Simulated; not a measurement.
# LiNH (quartet): inputs that go wrong at angle Li2–N1–H3 = 120.2°

2 inputs are run for LiNH (quartet) as typed; the log has to tell whether the result can be used and what must change.

Method: the settings change from run to run; program: unnamed code, Gaussian basis.

24 further runs of the same task are left out: 14 for a known fault of the program, 5 that didn't finish, 5 set aside as unsound or not needed. Runs told in other sessions of the task aren't counted.

### Step 1. The geometry

The geometry derives from a PBE0/def2-TZVP stationary point (not a proven minimum). One angle is set to the value named; bond lengths are kept.

3 atoms, charge 0, spin multiplicity 4.

Atoms are counted from 1 here; the program's logs count them from 0.

Bond lengths: N1–Li2 2.110 Å, N1–H3 1.035 Å. Angles: Li2–N1–H3 120.2°.

### Step 2. Input 1

The input, in.yaml:

```yaml
crystal:
  periodic: [false, false, false]
  atoms:
    - {symbol: N, position_ang: [0.995566, 0.050000, -1.292032]}
    - {symbol: Li, position_ang: [0.695566, 0.000000, -1.292032]}
    - {symbol: H, position_ang: [0.159891, 0.000000, 1.434532]}
basis:
  gaussian: {orbitals: 6-31G}
magnetization: {spin_polarized: false, initial_magnetization: 3}
correlation: {method: fic_mrcisd_q, electrons: all, active_space: {window: {electrons: 5, orbitals: 5}}}
accuracy: high
```

On the command line:

```
$ dft run in.yaml --threads 1 --pin off --events-out ev --progress --plain --max-ram 2393MiB
```

Output:

```text
Functional definition: HF
  name "HF"
  cite "Fock, Z. Phys. 61, 126 (1930) doi:10.1007/BF01340294"
  parent pbe
  exchange = exact_x
  correlation = 0
430 factors; integrals over basis functions are off by at most 5.0e-9 eV
mean field evaluation 1: about -1419.0324 eV, gradient 2.5e1 eV
mean field evaluation 2: about -1419.2526 eV, gradient 2.5e1 eV
mean field evaluation 4: about -1420.6030 eV, gradient 5.5e-1 eV
mean field evaluation 8: about -1420.6055 eV, gradient 1.2e-3 eV
mean field evaluation 16: about -1420.6000 eV, gradient 3.6e-2 eV
mean field evaluation 32: about -1420.6024 eV, gradient 2.6e-2 eV
mean field evaluation 64: about -1420.5968 eV, gradient 2.6e-8 eV
mean field -1420.60550357 eV, -52.2062893352 hartree, gradient 1.6e-8 eV, S^2 3.750000; 6 other end points of the search recorded, 0 dependent functions left out
reference -1420.60550357 eV, -52.2062893352 hartree; 7, 4 occupied and 13, 16 virtual orbitals, 430 factors
state -1420.73660181 eV, -52.2111071068 hartree
contracted CI cycle   1: correlation 0.00000000 eV, 0.0000000000 hartree, residual 1.18e1 eV
contracted CI cycle   2: correlation -0.84280273 eV, -0.0309724291 hartree, residual 3.05e0 eV
contracted CI cycle   3: correlation -0.91039096 eV, -0.0334562506 hartree, residual 8.68e-1 eV
contracted CI cycle   4: correlation -0.91737823 eV, -0.0337130280 hartree, residual 3.39e-1 eV
contracted CI cycle   5: correlation -0.91860694 eV, -0.0337581826 hartree, residual 1.54e-1 eV
contracted CI cycle   6: correlation -0.91880893 eV, -0.0337656055 hartree, residual 6.17e-2 eV
contracted CI cycle   7: correlation -0.91884339 eV, -0.0337668716 hartree, residual 2.32e-2 eV
contracted CI cycle   8: correlation -0.91884756 eV, -0.0337670251 hartree, residual 8.25e-3 eV
contracted CI cycle   9: correlation -0.91884815 eV, -0.0337670465 hartree, residual 3.04e-3 eV
contracted CI cycle  10: correlation -0.91884822 eV, -0.0337670491 hartree, residual 1.04e-3 eV
contracted CI cycle  11: correlation -0.91884822 eV, -0.0337670494 hartree, residual 4.06e-4 eV
contracted CI cycle  12: correlation -0.91884823 eV, -0.0337670495 hartree, residual 2.25e-4 eV
contracted CI cycle  13: correlation -0.91884823 eV, -0.0337670496 hartree, residual 1.54e-4 eV
contracted CI cycle  14: correlation -0.91884823 eV, -0.0337670496 hartree, residual 5.98e-5 eV
contracted CI cycle  15: correlation -0.91884823 eV, -0.0337670496 hartree, residual 1.97e-5 eV
state -1420.73660181 eV, -52.2111071068 hartree; corrected -1421.66922868 eV, -52.2453805121 hartree
state -1420.73215877 eV, -52.2109438280 hartree
contracted CI cycle   1: correlation 0.00000000 eV, 0.0000000000 hartree, residual 1.20e1 eV
contracted CI cycle   2: correlation -0.88394722 eV, -0.0324844612 hartree, residual 2.11e0 eV
contracted CI cycle   3: correlation -0.92537600 eV, -0.0340069406 hartree, residual 6.69e-1 eV
contracted CI cycle   4: correlation -0.92989236 eV, -0.0341729138 hartree, residual 2.36e-1 eV
contracted CI cycle   5: correlation -0.93054794 eV, -0.0341970059 hartree, residual 1.00e-1 eV
contracted CI cycle   6: correlation -0.93064020 eV, -0.0342003964 hartree, residual 3.37e-2 eV
contracted CI cycle   7: correlation -0.93065262 eV, -0.0342008530 hartree, residual 1.29e-2 eV
contracted CI cycle   8: correlation -0.93065493 eV, -0.0342009379 hartree, residual 7.11e-3 eV
contracted CI cycle   9: correlation -0.93065567 eV, -0.0342009651 hartree, residual 4.11e-3 eV
contracted CI cycle  10: correlation -0.93065588 eV, -0.0342009729 hartree, residual 1.96e-3 eV
contracted CI cycle  11: correlation -0.93065592 eV, -0.0342009742 hartree, residual 6.20e-4 eV
contracted CI cycle  12: correlation -0.93065592 eV, -0.0342009743 hartree, residual 1.89e-4 eV
contracted CI cycle  13: correlation -0.93065592 eV, -0.0342009743 hartree, residual 5.47e-5 eV
contracted CI cycle  14: correlation -0.93065592 eV, -0.0342009743 hartree, residual 1.54e-5 eV
state -1420.73215877 eV, -52.2109438280 hartree; corrected -1421.67684784 eV, -52.2456605108 hartree
state -1420.73215877 eV, -52.2109438280 hartree; corrected -1421.67684784 eV, -52.2456605108 hartree
the orbitals are reached from a further start. From the first start the search ends at -1420.73645699 eV, -52.2111017846 hartree
WARN: the results are in doubt because another end's mean lies 0.004 eV lower, and its corrected mean 0.008 eV higher
Total energy: -1421.67684784 eV, -52.2456605108 hartree
In doubt: another end's mean lies 0.004 eV lower, and its corrected mean 0.008 eV higher
```

Run time: 0.78 s. Hardware: 1 thread of AMD EPYC 9B45, shared host.

Diagnosis: The run converged, which proves nothing about the input. One atom lies on top of another. The shortest distance is 0.30 Å, against 1.04 Å in the geometry of step 1. Its energy belongs to another geometry. Fix: restore its position.

### Step 3. Input 2

The input, in.yaml:

```yaml
crystal:
  periodic: [false, false, false]
  atoms:
    - {symbol: N, position_ang: [-0.188497, 0.000000, 0.284198]}
    - {symbol: Li, position_ang: [0.368094, 0.000000, -0.683743]}
    - {symbol: H, position_ang: [0.084614, 0.000000, 0.759154]}
basis:
  gaussian: {orbitals: def2-mTZVP}
magnetization: {spin_polarized: false, initial_magnetization: 3}
correlation: {method: ccsdt, electrons: valence}
```

The command is unchanged.

Output:

```text
Functional definition: HF
  name "HF"
  cite "Fock, Z. Phys. 61, 126 (1930) doi:10.1007/BF01340294"
  parent pbe
  exchange = exact_x
  correlation = 0
451 factors; integrals over basis functions are off by at most 2.4e-7 eV
mean field evaluation 1: about -1672.1976 eV, gradient 1.9e1 eV
mean field evaluation 2: about -1672.2177 eV, gradient 1.9e1 eV
mean field evaluation 4: about -1673.1311 eV, gradient 1.2e0 eV
mean field evaluation 8: about -1673.1389 eV, gradient 1.1e-3 eV
mean field evaluation 16: about -1673.1389 eV, gradient 6.9e-6 eV
mean field evaluation 32: about -1669.9585 eV, gradient 2.5e-1 eV
mean field evaluation 64: about -1669.8949 eV, gradient 1.7e-2 eV
mean field -1673.13886234 eV, -61.4867190967 hartree, gradient 6.9e-6 eV, S^2 3.750000; 2 other end points of the search recorded, 0 dependent functions left out
determinant -1673.13886234 eV, -61.4867190967 hartree, with singles and doubles -1676.91388598 eV, -61.6254486567 hartree
determinant -1669.96679081 eV, -61.3701476181 hartree, with singles and doubles -1673.82465401 eV, -61.5119214757 hartree
determinant -1669.89488481 eV, -61.3675051213 hartree, with singles and doubles -1673.69809377 eV, -61.5072704726 hartree
1 core orbitals not correlated: weight in the atoms' cores, before any rotation towards them, 1.000 or more for the frozen orbitals, at most 0.000 for the correlated occupied ones
reference -1673.13886234 eV, -61.4867190967 hartree; 6, 3 occupied and 23, 26 virtual orbitals, 451 factors
second order -3.18554409 eV of doubles, -0.11504787 eV of singles
cycle   1  -3.69919642 eV  change   -4.0e-1 eV  update   3.5e-2
cycle   2  -3.85055577 eV  change   -1.5e-1 eV  update   1.5e-2
cycle   3  -3.86174777 eV  change   -1.1e-2 eV  update   6.2e-3
cycle   4  -3.85838951 eV  change    3.4e-3 eV  update   3.2e-3
cycle   5  -3.85896736 eV  change   -5.8e-4 eV  update   1.2e-3
cycle   6  -3.85944993 eV  change   -4.8e-4 eV  update   5.4e-4
cycle   7  -3.85963744 eV  change   -1.9e-4 eV  update   2.4e-4
cycle   8  -3.85961664 eV  change    2.1e-5 eV  update   1.1e-4
cycle   9  -3.85959325 eV  change    2.3e-5 eV  update   5.4e-5
cycle  10  -3.85961253 eV  change   -1.9e-5 eV  update   2.8e-5
cycle  11  -3.85962442 eV  change   -1.2e-5 eV  update   1.6e-5
cycle  12  -3.85961500 eV  change    9.4e-6 eV  update   7.6e-6
cycle  13  -3.85960994 eV  change    5.1e-6 eV  update   3.2e-6
cycle  14  -3.85960867 eV  change    1.3e-6 eV  update   1.5e-6
cycle  15  -3.85960893 eV  change   -2.6e-7 eV  update   7.2e-7
Total energy: -1676.99847127 eV, -61.6285571087 hartree
```

Run time: 1.3 s. Hardware: 1 thread of AMD EPYC 9B45, shared host.

Diagnosis: The run converged, which proves nothing about the input. The coordinates are scaled by the bohr-ångström factor. The shortest distance is 0.55 Å, against 1.04 Å in the geometry of step 1. Its energy belongs to another geometry. To mend it, restore the coordinates in ångström.

### Step 4. How the runs ended

```tsv
input	level	ended	cause	time
1	MRCISD+Q(5,5)/6-31G	converged	one atom lies on top of another	0.78 s
2	CCSDT on ROHF/def2-mTZVP	converged	the coordinates are scaled by the bohr-ångström factor	1.3 s
```

2 converged. The input that converges on a wrong geometry or spin is the dangerous one: no error points at it, so geometry and ⟨S²⟩ have to be checked.
